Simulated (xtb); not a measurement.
xtb input (GFN2-xTB):

```bash
xtb mol.xyz --gfn 2 --sp --chrg 1 --uhf 0
```
mol.xyz:
```
3

N      0.00073453    -0.00649234     0.32080948
O      0.02743334     1.09989995    -0.11821611
O     -0.02807606    -1.09421916    -0.16249219
```

Output:

```
-----------------------------------------------------------
     |                   =====================                   |
     |                           x T B                           |
     |                   =====================                   |
     |                         S. Grimme                         |
     |          Mulliken Center for Theoretical Chemistry        |
     |                    University of Bonn                     |
      -----------------------------------------------------------

   xtb is free software: you can redistribute it and/or modify it under
   the terms of the GNU Lesser General Public License as published by
   the Free Software Foundation, either version 3 of the License, or
   (at your option) any later version.

   xtb is distributed in the hope that it will be useful,
   but WITHOUT ANY WARRANTY; without even the implied warranty of
   MERCHANTABILITY or FITNESS FOR A PARTICULAR PURPOSE.  See the
   GNU Lesser General Public License for more details.

   Cite this work as:
   * C. Bannwarth, E. Caldeweyher, S. Ehlert, A. Hansen, P. Pracht,
     J. Seibert, S. Spicher, S. Grimme, WIREs Comput. Mol. Sci., 2020, 11,
     e01493. DOI: 10.1002/wcms.1493

   for GFN2-xTB:
   * C. Bannwarth, S. Ehlert and S. Grimme., J. Chem. Theory Comput., 2019,
     15, 1652-1671. DOI: 10.1021/acs.jctc.8b01176
   for GFN1-xTB:
   * S. Grimme, C. Bannwarth, P. Shushkov, J. Chem. Theory Comput., 2017,
     13, 1989-2009. DOI: 10.1021/acs.jctc.7b00118
   for GFN0-xTB:
   * P. Pracht, E. Caldeweyher, S. Ehlert, S. Grimme, ChemRxiv, 2019, preprint.
     DOI: 10.26434/chemrxiv.8326202.v1
   for GFN-FF:
   * S. Spicher and S. Grimme, Angew. Chem. Int. Ed., 2020, 59, 15665-15673.
     DOI: 10.1002/anie.202004239

   for ALPB and GBSA implicit solvation:
   * S. Ehlert, M. Stahn, S. Spicher, S. Grimme, J. Chem. Theory Comput.,
     2021, 17, 4250-4261. DOI: 10.1021/acs.jctc.1c00471

   for ddCOSMO and CPCM-X implicit solvation:
   * M. Stahn, S. Ehlert, S. Grimme, J. Phys. Chem. A,
     2023, XX, XXXX-XXXX. DOI: 10.1021/acs.jpca.3c04382

   for DFT-D4:
   * E. Caldeweyher, C. Bannwarth and S. Grimme, J. Chem. Phys., 2017,
     147, 034112. DOI: 10.1063/1.4993215
   * E. Caldeweyher, S. Ehlert, A. Hansen, H. Neugebauer, S. Spicher,
     C. Bannwarth and S. Grimme, J. Chem. Phys., 2019, 150, 154122.
     DOI: 10.1063/1.5090222
   * E. Caldeweyher, J.-M. Mewes, S. Ehlert and S. Grimme, Phys. Chem. Chem. Phys.
     2020, 22, 8499-8512. DOI: 10.1039/D0CP00502A

   for sTDA-xTB:
   * S. Grimme and C. Bannwarth, J. Chem. Phys., 2016, 145, 054103.
     DOI: 10.1063/1.4959605

   in the mass-spec context:
   * V. Asgeirsson, C. Bauer and S. Grimme, Chem. Sci., 2017, 8, 4879.
     DOI: 10.1039/c7sc00601b
   * J. Koopman and S. Grimme, ACS Omega 2019, 4, 12, 15120-15133.
     DOI: 10.1021/acsomega.9b02011

   for metadynamics refer to:
   * S. Grimme, J. Chem. Theory Comput., 2019, 155, 2847-2862
     DOI: 10.1021/acs.jctc.9b00143

   for SPH calculations refer to:
   * S. Spicher and S. Grimme, J. Chem. Theory Comput., 2021, 17, 1701-1714
     DOI: 10.1021/acs.jctc.0c01306

   for ONIOM refer to:
   * C. Plett, A. Katbashev, S. Ehlert, S. Grimme, M. Bursch,
     Phys. Chem. Chem. Phys., 2023, 25, 17860-17868. DOI: 10.1039/D3CP02178E

   for DIPRO refer to:
   * J. Kohn, N. Gildemeister, S. Grimme, D. Fazzi, A. Hansen,
     J. Chem. Phys., 2023, just accepted.

   for PTB refer to:
   * S. Grimme, M. Mueller, A. Hansen, J. Chem. Phys., 2023, 158, 124111.
     DOI: 10.1063/5.0137838

   with help from (in alphabetical order)
   P. Atkinson, C. Bannwarth, F. Bohle, G. Brandenburg, E. Caldeweyher
   M. Checinski, S. Dohm, S. Ehlert, S. Ehrlich, I. Gerasimov, C. Hölzer
   A. Katbashev, J. Kohn, J. Koopman, C. Lavigne, S. Lehtola, F. März, M. Müller,
   F. Musil, H. Neugebauer, J. Pisarek, C. Plett, P. Pracht, F. Pultar,
   J. Seibert, P. Shushkov, S. Spicher, M. Stahn, M. Steiner, T. Strunk,
   J. Stückrath, T. Rose, and J. Unsleber

   ID    Z sym.   atoms
    1    7 N      1
    2    8 O      2, 3

           -------------------------------------------------
          |                Calculation Setup                |
           -------------------------------------------------

           -------------------------------------------------
          |                 G F N 2 - x T B                 |
           -------------------------------------------------

        Reference                      10.1021/acs.jctc.8b01176
      * Hamiltonian:
        H0-scaling (s, p, d)           1.850000    2.230000    2.230000
        zeta-weighting                 0.500000
      * Dispersion:
        s8                             2.700000
        a1                             0.520000
        a2                             5.000000
        s9                             5.000000
      * Repulsion:
        kExp                           1.500000    1.000000
        rExp                           1.000000
      * Coulomb:
        alpha                          2.000000
        third order                    shell-resolved
        anisotropic                    true
        a3                             3.000000
        a5                             4.000000
        cn-shift                       1.200000
        cn-exp                         4.000000
        max-rad                        5.000000

          ...................................................
          :                      SETUP                      :
          :.................................................:
          :  # basis functions                  12          :
          :  # atomic orbitals                  12          :
          :  # shells                            6          :
          :  # electrons                        16          :
          :  max. iterations                   250          :
          :  Hamiltonian                  GFN2-xTB          :
          :  restarted?                      false          :
          :  GBSA solvation                  false          :
          :  PC potential                    false          :
          :  electronic temp.          300.0000000     K    :
          :  accuracy                    1.0000000          :
          :  -> integral cutoff          0.2500000E+02      :
          :  -> integral neglect         0.1000000E-07      :
          :  -> SCF convergence          0.1000000E-05 Eh   :
          :  -> wf. convergence          0.1000000E-03 e    :
          :  Broyden damping             0.4000000          :
          :  net charge                          1          :
          :  unpaired electrons                  0          :
          ...................................................

 iter      E             dE          RMSdq      gap      omega  full diag
   1    -10.2174816 -0.102175E+02  0.113E+01    5.11       0.0  T
   2    -10.3790937 -0.161612E+00  0.284E+00    3.22       1.0  T
   3    -10.3812029 -0.210912E-02  0.163E+00    3.37       1.0  T
   4    -10.3813076 -0.104759E-03  0.177E-01    3.38       1.0  T
   5    -10.3813105 -0.287558E-05  0.916E-02    3.37       1.0  T
   6    -10.3813145 -0.395684E-05  0.110E-02    3.38       5.2  T
   7    -10.3813144  0.480188E-07  0.927E-03    3.38       6.2  T
   8    -10.3813145 -0.125864E-06  0.321E-04    3.38     179.6  T
   9    -10.3813145 -0.636380E-10  0.115E-04    3.38     504.0  T

   *** convergence criteria satisfied after 9 iterations ***

         #    Occupation            Energy/Eh            Energy/eV
      -------------------------------------------------------------
         1        2.0000           -1.1857124             -32.2649
         2        2.0000           -1.1508502             -31.3162
         3        2.0000           -1.0412246             -28.3332
         4        2.0000           -1.0350268             -28.1645
         5        2.0000           -0.9981903             -27.1621
         6        2.0000           -0.9617502             -26.1706
         7        2.0000           -0.8774495             -23.8766
         8        2.0000           -0.8655261             -23.5522 (HOMO)
         9                         -0.7413845             -20.1741 (LUMO)
        10                         -0.6836345             -18.6026
        11                         -0.1971855              -5.3657
        12                          0.1502616               4.0888
      -------------------------------------------------------------
                  HL-Gap            0.1241416 Eh            3.3781 eV
             Fermi-level           -0.8034553 Eh          -21.8631 eV

 SCC (total)                   0 d,  0 h,  0 min,  0.002 sec
 SCC setup                      ...        0 min,  0.000 sec (  3.953%)
 Dispersion                     ...        0 min,  0.000 sec (  1.280%)
 classical contributions        ...        0 min,  0.000 sec (  0.607%)
 integral evaluation            ...        0 min,  0.000 sec ( 14.337%)
 iterations                     ...        0 min,  0.001 sec ( 57.015%)
 molecular gradient             ...        0 min,  0.000 sec ( 17.347%)
 printout                       ...        0 min,  0.000 sec (  5.008%)

         :::::::::::::::::::::::::::::::::::::::::::::::::::::
         ::                     SUMMARY                     ::
         :::::::::::::::::::::::::::::::::::::::::::::::::::::
         :: total energy             -10.338389575981 Eh    ::
         :: gradient norm              0.288951107313 Eh/a0 ::
         :: HOMO-LUMO gap              3.378064147333 eV    ::
         ::.................................................::
         :: SCC energy               -10.381314534478 Eh    ::
         :: -> isotropic ES            0.206907311224 Eh    ::
         :: -> anisotropic ES         -0.005220480957 Eh    ::
         :: -> anisotropic XC          0.004707453752 Eh    ::
         :: -> dispersion             -0.000488626610 Eh    ::
         :: repulsion energy           0.042924958497 Eh    ::
         :: add. restraining           0.000000000000 Eh    ::
         :: total charge               1.000000000000 e     ::
         :::::::::::::::::::::::::::::::::::::::::::::::::::::

           -------------------------------------------------
          |                Property Printout                |
           -------------------------------------------------

    * Orbital Energies and Occupations

         #    Occupation            Energy/Eh            Energy/eV
      -------------------------------------------------------------
         1        2.0000           -1.1857124             -32.2649
         2        2.0000           -1.1508502             -31.3162
         3        2.0000           -1.0412246             -28.3332
         4        2.0000           -1.0350268             -28.1645
         5        2.0000           -0.9981903             -27.1621
         6        2.0000           -0.9617502             -26.1706
         7        2.0000           -0.8774495             -23.8766
         8        2.0000           -0.8655261             -23.5522 (HOMO)
         9                         -0.7413845             -20.1741 (LUMO)
        10                         -0.6836345             -18.6026
        11                         -0.1971855              -5.3657
        12                          0.1502616               4.0888
      -------------------------------------------------------------
                  HL-Gap            0.1241416 Eh            3.3781 eV
             Fermi-level           -0.8034553 Eh          -21.8631 eV

     #   Z          covCN         q      C6AA      α(0)
     1   7 N        1.846     0.779    11.613     5.050
     2   8 O        0.924     0.110    13.697     4.963
     3   8 O        0.924     0.110    13.697     4.963

 Mol. C6AA /au·bohr⁶  :        116.655866
Note: The following floating-point exceptions are signalling: IEEE_DENORMAL
normal termination of xtb
 Mol. C8AA /au·bohr⁸  :       2422.206549
 Mol. α(0) /au        :         14.977184

Wiberg/Mayer (AO) data.
largest (>0.10) Wiberg bond orders for each atom

 ---------------------------------------------------------------------------
     #   Z sym  total        # sym  WBO       # sym  WBO       # sym  WBO
 ---------------------------------------------------------------------------
     1   7 N    3.933 --     3 O    1.966     2 O    1.966
     2   8 O    2.613 --     1 N    1.966     3 O    0.647
     3   8 O    2.613 --     1 N    1.966     2 O    0.647
 ---------------------------------------------------------------------------

Topologies differ in total number of bonds
Writing topology from bond orders to xtbtopo.mol

molecular dipole:
                 x           y           z       tot (Debye)
 q only:        0.001      -0.008       0.414
   full:        0.001      -0.010       0.473       1.202
molecular quadrupole (traceless):
                xx          xy          yy          xz          yz          zz
 q only:       -0.625       0.036       0.798       0.002       0.020      -0.173
  q+dip:       -0.239      -0.004      -0.393       0.002      -0.021       0.631
   full:        0.254      -0.037      -1.216       0.001      -0.044       0.962

           -------------------------------------------------
          | TOTAL ENERGY              -10.338389575981 Eh   |
          | GRADIENT NORM               0.288951107313 Eh/α |
          | HOMO-LUMO GAP               3.378064147333 eV   |
           -------------------------------------------------

------------------------------------------------------------------------
------------------------------------------------------------------------
 total:
 SCF:
```
